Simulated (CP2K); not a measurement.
# N2O (nitrous oxide): PBE/TZV2P-MOLOPT-PBE-GTH (core potential)

What is the vertical ionisation energy of N2O (nitrous oxide) at PBE/TZV2P-MOLOPT-PBE-GTH (core potential)? 

The calculation is run with CP2K 2026.2.

7 further runs of the same task are left out: 5 that didn't finish, 2 set aside as unsound or not needed.

**The experiment to reproduce.**

From NIST CCCBDB, for the gas: dipole moment 0.17 D.

How close the calculation comes is told below.

## Step 1: The molecule

N2O: 3 atoms, total charge 0, spin state singlet. SMILES: `N#[N+][O-]`. The shape is that of a PBE0-D4/def2-TZVP optimisation.

Bond lengths: N1–N2 1.118 Å, N2–O3 1.174 Å. Angles: N1–N2–O3 180.0°.

## Step 2: The energy at PBE/TZV2P-MOLOPT-PBE-GTH (core potential)

The input, molecule.xyz:

```xyz
3

N     -0.511700     1.001300    -0.167900
N     -0.008400     0.016500    -0.002800
O      0.520100    -1.017800     0.170700
```

The input, molecule.inp:

```
&GLOBAL
   PROJECT_NAME molecule
   RUN_TYPE ENERGY
   PRINT_LEVEL MEDIUM
&END

&FORCE_EVAL
   METHOD Quickstep
   &DFT
      BASIS_SET_FILE_NAME BASIS_MOLOPT_UZH
      POTENTIAL_FILE_NAME POTENTIAL_UZH
      &QS
         METHOD GPW
         EPS_DEFAULT 1.0E-10
      &END
      ! plane-wave cutoff in Ry
      &MGRID
         CUTOFF 400
         REL_CUTOFF 50
         NGRIDS 4
      &END
      ! no periodic images
      &POISSON
         PERIODIC NONE
         POISSON_SOLVER MULTIPOLE
      &END
      ! self-consistent field
      &SCF
         SCF_GUESS ATOMIC
         EPS_SCF 1.0E-06
         MAX_SCF 50
         &OT
            MINIMIZER DIIS
            PRECONDITIONER FULL_ALL
         &END
         &OUTER_SCF
            EPS_SCF 1.0E-06
            MAX_SCF 10
         &END
      &END
      ! exchange and correlation
      &XC
         &XC_FUNCTIONAL PBE
         &END
      &END
      &PRINT
         &MOMENTS
            PERIODIC F
            REFERENCE COM
            MAX_MOMENT 1
         &END
         &MO_CUBES
            NLUMO 3
            NHOMO -1
            WRITE_CUBE F
         &END
         &HIRSHFELD OFF
         &END
      &END
   &END
   &SUBSYS
      ! box in angstrom
      &CELL
         ABC 8 9 7.3
         PERIODIC NONE
      &END
      &TOPOLOGY
         COORD_FILE_NAME molecule.xyz
         COORD_FILE_FORMAT XYZ
         &CENTER_COORDINATES
         &END
      &END
      &KIND N
         BASIS_SET TZV2P-MOLOPT-PBE-GTH-q5
         POTENTIAL GTH-PBE-q5
      &END
      &KIND O
         BASIS_SET TZV2P-MOLOPT-PBE-GTH-q6
         POTENTIAL GTH-PBE-q6
      &END
   &END
&END
```

Started as:

```console
OMP_NUM_THREADS=1 cp2k.psmp molecule.inp > molecule.out
```

Log:

```text
CP2K| version string:                                       CP2K version 2026.2
[...]
 GLOBAL| Method name                                                        CP2K
[...]
 GLOBAL| Run type                                                         ENERGY
[...]
 DFT| Spin restricted Kohn-Sham (RKS) calculation                            RKS
 DFT| Multiplicity                                                             1
[...]
 DFT| Charge                                                                   0
[...]
 FUNCTIONAL| PBE:
 QS| Method:                                                                 GPW
[...]
 QS| Density cutoff [a.u.]:                                                200.0
[...]
 QS| Relative density cutoff [a.u.]:                                        25.0
[...]
                             - Atoms:                                          3
[...]
                             - Spherical basis functions:                     87
[...]
 Number of electrons:                                                         16
[...]
     1 OT DIIS     0.15E+00    0.6     0.19824456       -34.0230622775 -3.40E+01
[...]
    24 OT DIIS     0.15E+00    0.6     0.00000086       -35.8556493141 -4.32E-11
  *** SCF run converged in    24 steps ***
[...]
  Overlap energy of the core charge distribution:               0.00000170553122
  Self energy of the core charge distribution:                -91.23669041666518
  Core Hamiltonian energy:                                     26.33642084850557
  Hartree energy:                                              37.49947644232628
  Exchange-correlation energy:                                 -8.45485789375486
  Total energy:                                               -35.85564931405698
[...]
                     Mulliken Population Analysis
 #  Atom  Element  Kind  Atomic population                           Net charge
       1     N        1          5.316898                             -0.316898
       2     N        1          3.976355                              1.023645
       3     O        2          6.706747                             -0.706747
 # Total charge                             16.000000                  0.000000
[...]
  Dipole moment [Debye]
    X=  0.8243348E-01 Y= -0.1603533E+00 Z=  0.2725820E-01  Total=      0.1823499
[...]
 WARNING : did not converge in ot_eigensolver
 number of iterations          299  exceeded maximum
 current gradient / target gradient   6.1582294886146816E-004  /    1.0000000000000001E-005
[...]
 HOMO - LUMO gap [eV] :    7.027581
 ENERGY| Total FORCE_EVAL ( QS ) energy [hartree]            -35.855649314056976
[...]
```

It took 17 s on 1 thread of Arm Neoverse V1, shared host; peak memory 0.51 GiB.

## Step 3: The doublet cation

The input, job.inp:

```
&GLOBAL
  PROJECT_NAME job
  RUN_TYPE ENERGY
  PRINT_LEVEL MEDIUM
&END GLOBAL

&FORCE_EVAL
  METHOD Quickstep
  &DFT
    BASIS_SET_FILE_NAME BASIS_MOLOPT_UZH
    POTENTIAL_FILE_NAME POTENTIAL_UZH
    CHARGE 1
    MULTIPLICITY 2
    LSD T
    # Quickstep
    &QS
      METHOD GPW
      EPS_DEFAULT 1.0E-10
    &END QS
    # real-space grids
    &MGRID
      CUTOFF 400
      REL_CUTOFF 50
      NGRIDS 4
    &END MGRID
    # cluster boundary conditions
    &POISSON
      PERIODIC NONE
      POISSON_SOLVER MULTIPOLE
    &END POISSON
    &SCF
      SCF_GUESS ATOMIC
      EPS_SCF 1.0E-06
      MAX_SCF 50
      &OT ON
        MINIMIZER CG
        PRECONDITIONER FULL_SINGLE_INVERSE
      &END OT
      &OUTER_SCF
        EPS_SCF 1.0E-06
        MAX_SCF 8
      &END OUTER_SCF
    &END SCF
    # exchange and correlation
    &XC
      &XC_FUNCTIONAL PBE
      &END XC_FUNCTIONAL
    &END XC
    # extra output
    &PRINT
      &MOMENTS
        PERIODIC F
        REFERENCE COM
        MAX_MOMENT 1
      &END MOMENTS
      &MO_CUBES
        NLUMO 3
        NHOMO -1
        WRITE_CUBE F
      &END MO_CUBES
      &HIRSHFELD OFF
      &END HIRSHFELD
    &END PRINT
  &END DFT
  &SUBSYS
    &CELL
      ABC [angstrom] 8 9 7.3
      PERIODIC NONE
    &END CELL
    &COORD
      UNIT bohr
      N     -0.9669729     1.8921828    -0.3172850
      N     -0.0158737     0.0311805    -0.0052912
      O      0.9828466    -1.9233632     0.3225762
    &END COORD
    &TOPOLOGY
      &CENTER_COORDINATES
      &END CENTER_COORDINATES
    &END TOPOLOGY
    &KIND N
      BASIS_SET TZV2P-MOLOPT-PBE-GTH-q5
      POTENTIAL GTH-PBE-q5
    &END KIND
    &KIND O
      BASIS_SET TZV2P-MOLOPT-PBE-GTH-q6
      POTENTIAL GTH-PBE-q6
    &END KIND
  &END SUBSYS
&END FORCE_EVAL
```

Started as:

```console
OMP_NUM_THREADS=1 cp2k.psmp -i job.inp > job.out 2>&1
```

Log:

```text
CP2K| version string:                                       CP2K version 2026.2
[...]
 GLOBAL| Method name                                                        CP2K
[...]
 GLOBAL| Run type                                                         ENERGY
[...]
 DFT| Spin unrestricted (spin-polarized) Kohn-Sham calculation               UKS
 DFT| Multiplicity                                                             2
[...]
 DFT| Charge                                                                   1
[...]
 FUNCTIONAL| PBE:
 QS| Method:                                                                 GPW
[...]
 QS| Density cutoff [a.u.]:                                                200.0
[...]
 QS| Relative density cutoff [a.u.]:                                        25.0
[...]
                             - Atoms:                                          3
[...]
                             - Spherical basis functions:                     87
[...]
 Number of electrons:                                                          8
[...]
     1 OT CG       0.80E-01    1.0     0.12655770       -33.0065185949 -3.30E+01
[...]
    26 OT CG       0.19E+00    1.0     0.00000084       -35.3845421936 -2.67E-10
  *** SCF run converged in    26 steps ***
[...]
  Overlap energy of the core charge distribution:               0.00000170553071
  Self energy of the core charge distribution:                -91.23669041666518
  Core Hamiltonian energy:                                     25.75607164751186
  Hartree energy:                                              38.16250395490763
  Exchange-correlation energy:                                 -8.06642908485119
  Total energy:                                               -35.38454219356617
[...]
                     Mulliken Population Analysis
 #  Atom  Element  Kind  Atomic population (alpha,beta) Net charge  Spin moment
       1     N        1         2.683213     2.265021     0.051767     0.418192
       2     N        1         1.856981     1.908718     1.234301    -0.051737
       3     O        2         3.459806     2.826261    -0.286068     0.633545
 # Total charge and spin        8.000000     7.000000     1.000000     1.000000
[...]
  Dipole moment [Debye]
    X=  0.2231061E-02 Y= -0.4483583E-03 Z=  0.1134016E-02  Total=      0.0025426
[...]
 HOMO - LUMO gap [eV] :    0.788246
 ENERGY| Total FORCE_EVAL ( QS ) energy [hartree]            -35.384542193566169
[...]
```

Run time: 3.5 min. Hardware: 1 thread of Arm Neoverse V1, shared host; peak memory 0.63 GiB.

## Step 4: What came out

At PBE/TZV2P-MOLOPT-PBE-GTH (core potential):

| quantity | value |
| --- | --- |
| singlet N2O: total energy | -35.85565 Eh |
| singlet N2O: dipole moment | 0.18 D |
| singlet N2O: HOMO energy | -8.38 eV |
| singlet N2O: LUMO energy | -1.35 eV |
| singlet N2O: HOMO–LUMO gap | 7.03 eV |
| doublet cation: total energy | -35.38454 Eh |
| doublet cation: HOMO energy (highest over α and β) | -18.01 eV |
| doublet cation: LUMO energy (lowest over α and β) | -17.22 eV |
| doublet cation: ⟨S²⟩ | 0.762 |
| vertical ionisation energy (to the doublet cation) | 12.819 eV |

**Reading.** The vertical ionisation energy comes to 12.82 eV (296 kcal/mol). The negative HOMO energy of the first species, 8.38 eV, lies 4.44 eV below that difference. At PBE/TZV2P-MOLOPT-PBE-GTH: Experiment gives 0.17 D for the dipole moment (NIST CCCBDB), so the computed value is 0.01 D (7 %) too high.
